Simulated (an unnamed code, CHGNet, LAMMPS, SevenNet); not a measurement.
## A-type hexagonal La2O3, equilibrium volume per atom

Reference value: 16.44 Å³/atom (measured, room temperature, not corrected to a static lattice, equation of state from high-pressure X-ray diffraction; as tabulated in Ibáñez et al. (2020), arXiv:2005.12956).

### Question
What do ionic model grimes2000, ionic model ilett1993, CHGNet-r²SCAN, SevenNet-0, LDA, PBE, PBEsol, PBE-D3(BJ), PBE-D4, rVV10, r²SCAN, HSE06 give, and how far is each from the reference?

### Answer

```csv
level (code),value (Å³/atom),difference (%)
"ionic model grimes2000 (shell model, LAMMPS)",16.45,+0.1
"ionic model ilett1993 (shell model, LAMMPS)",16.21,-1.4
CHGNet-r²SCAN (CHGNet),16.35,-0.5
SevenNet-0 (SevenNet),16.62,+1.1
LDA (unnamed code),15.54,-5.5
PBE (unnamed code),16.64,+1.2
PBEsol (unnamed code),15.96,-2.9
PBE-D3(BJ) (unnamed code),16.26,-1.1
PBE-D4 (unnamed code),16.24,-1.2
rVV10 (unnamed code),16.82,+2.3
r²SCAN (unnamed code),16.43,-0.1
HSE06 (unnamed code),16.33,-0.7
```

Leaving aside ionic model grimes2000, ionic model ilett1993, which can be fitted to such values or carry a doubt: The reference is not for a static lattice or low temperature, so close values are not ranked against it. Off by more than 3.8 % (a bound picked here): LDA (-5.5 %).

The reference has no zero-point or thermal correction, while the calculations are for a static lattice, so the differences are not the levels' errors alone. A static lattice is as a rule a little smaller than the measured one.  Cutoffs and k meshes differ between the levels. The unnamed code's density-functional and Hartree–Fock values are scalar-relativistic unless marked +SOC, with PAW data made under PBE.

Empirical potentials (ionic model grimes2000, ionic model ilett1993) are fitted to chosen data, which need not cover the solid at hand: agreement can be built in, and what lay outside the fit can be far off. Machine-learned potentials (CHGNet-r²SCAN, SevenNet-0) are trained on DFT data, which may include these solids.

Differences are worked out from the printed values.

The unnamed code is a first-principles code.
